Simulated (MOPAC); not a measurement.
MOPAC input (PM3):

```
PM3 FORCE THERMO(298,298) PRECISE LET CHARGE=-1 GEO-OK AUX(PRECISION=9) THREADS=1
C4H3S

S    -0.00337009 1    0.01149460 1    1.17616035 1
C     0.00169491 1    1.28373091 1   -0.09823423 1
C    -0.00114072 1   -1.21073980 1   -0.06653146 1
C     0.00469940 1    0.77536768 1   -1.33734754 1
C     0.00305204 1   -0.66511989 1   -1.31561079 1
H     0.00192215 1    2.31919212 1    0.21885865 1
H    -0.00301276 1   -2.26694826 1    0.18032553 1
H     0.00505382 1   -1.24960636 1   -2.23520797 1
```

Output:

```
 *******************************************************************************
 **                                                                           **
 **                              MOPAC v23.2.5                                **
 **                                                                           **
 *******************************************************************************
 ** MOPAC's Digital Object Identifier: https://doi.org/10.5281/zenodo.6511958 **
 **                                                                           **
 ** Please cite the open-source release paper for use of this MOPAC version:  **
 ** J. E. Moussa and J. J. P. Stewart (2026)                                  **
 ** MOPAC: An open-source semiempirical molecular orbital program             **
 ** J. Open Source Softw., 11(119), 8025, https://doi.org/10.21105/joss.08025 **
 *******************************************************************************

                              PM3 CALCULATION RESULTS

 *******************************************************************************
 *  PM3        - The PM3 Hamiltonian to be used
 *  GEO-OK     - OVERRIDE INTERATOMIC DISTANCE AND OTHER SAFETY CHECKS
 *
 *
 *
 *                 CHARGE ON SYSTEM = -1
 *
 *
 *
 *  LET        - OVERRIDE SOME SAFETY CHECKS
 *  PRECISE    - TIGHTER CRITERIA TO BE USED
 *  FORCE      - FORCE CALCULATION SPECIFIED
 *  AUX        - OUTPUT AUXILIARY INFORMATION
 *  THERMO     - THERMODYNAMIC QUANTITIES TO BE CALCULATED
 *******************************************************************************
PM3 FORCE THERMO(298,298) PRECISE LET CHARGE=-1 GEO-OK AUX(PRECISION=9) THREADS=1
 C4H3S

   ATOM   CHEMICAL          X               Y               Z
  NUMBER   SYMBOL      (ANGSTROMS)     (ANGSTROMS)     (ANGSTROMS)

     1       S         -0.00337009  *   0.01149460  *   1.17616035  *
     2       C          0.00169491  *   1.28373091  *  -0.09823423  *
     3       C         -0.00114072  *  -1.21073980  *  -0.06653146  *
     4       C          0.00469940  *   0.77536768  *  -1.33734754  *
     5       C          0.00305204  *  -0.66511989  *  -1.31561079  *
     6       H          0.00192215  *   2.31919212  *   0.21885865  *
     7       H         -0.00301276  *  -2.26694826  *   0.18032553  *
     8       H          0.00505382  *  -1.24960636  *  -2.23520797  *

          CARTESIAN COORDINATES

    NO.       ATOM           X           Y           Z

     1         S         -0.0034      0.0115      1.1762
     2         C          0.0017      1.2837     -0.0982
     3         C         -0.0011     -1.2107     -0.0665
     4         C          0.0047      0.7754     -1.3373
     5         C          0.0031     -0.6651     -1.3156
     6         H          0.0019      2.3192      0.2189
     7         H         -0.0030     -2.2669      0.1803
     8         H          0.0051     -1.2496     -2.2352

  H: (PM3): J. J. P. STEWART, J. COMP. CHEM. 10, 209 (1989).
[...]
 EFFECTIVE MASS     10.3149         S 1 -- C 5         +12.2% ( 59.4%)     17.2%
 FORCE CONSTANT      3.3343

 VIBRATION         14    9A'         ATOM PAIR     ENERGY CONTRIBUTION    RADIAL
 FREQUENCY          1635.06         C 3 -- C 5         +35.2% (100.7%)     99.7%
 TRANSITION DIPOLE   1.6758         C 4 -- C 5         +11.4% ( 57.2%)     39.8%
 TRAVEL (Ang.)       0.0885         C 2 -- C 5         +11.1% ( 56.6%)      4.2%
 REDUCED MASS        5.2619         S 1 -- C 5         +10.8% ( 55.7%)     52.5%
 EFFECTIVE MASS     12.1014         S 1 -- C 3         +10.3% ( 54.5%)     12.4%
 FORCE CONSTANT      8.2882         C 5 -- H 8         +10.1% ( 54.0%)      9.5%

 VIBRATION         15   10A'         ATOM PAIR     ENERGY CONTRIBUTION    RADIAL
 FREQUENCY          1656.80         C 2 -- C 4         +39.1% ( 98.1%)     96.0%
 TRANSITION DIPOLE   2.5674         C 4 -- C 5         +14.5% ( 59.8%)     35.4%
 TRAVEL (Ang.)       0.0880         S 1 -- C 4         +12.8% ( 56.2%)     36.9%
 REDUCED MASS        5.2549         C 2 -- C 5         +10.6% ( 51.1%)     73.7%
 EFFECTIVE MASS     12.0526         S 1 -- C 2         +10.5% ( 50.8%)      5.4%
 FORCE CONSTANT      8.4988

 VIBRATION         16   11A'         ATOM PAIR     ENERGY CONTRIBUTION    RADIAL
 FREQUENCY          3100.96         C 5 -- H 8         +92.3% ( 99.0%)    100.0%
 TRANSITION DIPOLE   0.0763         C 3 -- H 7          +1.8% ( 14.0%)     99.3%
 TRAVEL (Ang.)       0.1559         C 4 -- C 5          +1.5% ( 12.4%)     26.1%
 REDUCED MASS        0.8944         S 1 -- C 5          +1.4% ( 12.4%)     92.9%
 EFFECTIVE MASS      1.5108
 FORCE CONSTANT      5.0673

 VIBRATION         17   12A'         ATOM PAIR     ENERGY CONTRIBUTION    RADIAL
 FREQUENCY          3157.69         C 2 -- H 6         +67.8% ( 84.0%)    100.0%
 TRANSITION DIPOLE   0.2983         C 3 -- H 7         +27.9% ( 53.9%)    100.0%
 TRAVEL (Ang.)       0.1985         C 2 -- C 4          +1.1% ( 10.8%)     51.0%
 REDUCED MASS        0.5421         S 1 -- C 2          +1.0% ( 10.4%)     16.0%
 EFFECTIVE MASS      1.5105
 FORCE CONSTANT      3.1845

 VIBRATION         18   13A'         ATOM PAIR     ENERGY CONTRIBUTION    RADIAL
 FREQUENCY          3161.47         C 3 -- H 7         +66.6% ( 83.0%)    100.0%
 TRANSITION DIPOLE   0.2275         C 2 -- H 6         +28.3% ( 54.1%)    100.0%
 TRAVEL (Ang.)       0.2018         C 5 -- H 8          +1.5% ( 12.5%)     99.5%
 REDUCED MASS        0.5236         C 3 -- C 5          +1.1% ( 10.8%)     61.8%
 EFFECTIVE MASS      1.5443
 FORCE CONSTANT      3.0832

      SYMMETRY NUMBER FOR POINT-GROUP Cs  =  1

          SYSTEM IS A GROUND STATE

 C4H3S

          MOLECULE IS NOT LINEAR

          THERE ARE 18 GENUINE VIBRATIONS IN THIS SYSTEM
          THIS THERMODYNAMICS CALCULATION IS LIMITED TO
          MOLECULES WHICH HAVE NO INTERNAL ROTATIONS

                    CALCULATED THERMODYNAMIC PROPERTIES
                                          *
   TEMP. (K)   PARTITION FUNCTION   H.O.F.    ENTHALPY  HEAT CAPACITY ENTROPY
                                   KCAL/MOL   CAL/MOLE    CAL/K/MOL  CAL/K/MOL

 298.00  VIB.     0.1689D+01                   870.9019     9.2854     3.9639
         ROT.     0.7152D+05                   888.2803     2.9808    25.1934
         INT.     0.1208D+06                  1759.1822    12.2662    29.1573
         TRA.     0.7327D+27                  1480.4672     4.9680    39.1649
         TOT.                       51.534    3239.6494    17.2342    68.3222

   *: NOTE: HEATS OF FORMATION ARE RELATIVE TO THE
            ELEMENTS IN THEIR STANDARD STATE AT 298K
              (=  Standard Enthalpy of Formation).

            Hvib:  Zero-point energy is not included.
                   frequencies of less than zero cm-1 are not included.
            Hrot = (3/2)RT
            Htra = (3/2)RT + pV = (5/2)RT

            Heat capacity is Cp, not Cv

          For more information, see: HTTP://OpenMOPAC.net/Manual/thermochemistry.html

           FORCE CONSTANT IN CARTESIAN COORDINATES (Millidynes/A)

    ATOM   CHEMICAL       X               Y               Z
   NUMBER   SYMBOL  FORCE CONSTANT  FORCE CONSTANT  FORCE CONSTANT

      1       S        3.251761        4.117166        0.452652
      2       C        4.300243       14.130271        1.335963
      3       C       13.556666        6.580718        1.544288
      4       C        5.815763       11.386710        1.079847
      5       C       11.095806       12.038585        2.185106
      6       H        1.700760        4.398104        0.251346
      7       H        4.125850        2.020842        0.289263
      8       H        0.906051        5.062654        0.327699

 **********************
 *                    *
 * JOB ENDED NORMALLY *
 *                    *
 **********************

 == MOPAC DONE ==
```

The dipole moment of an ion depends on the origin.
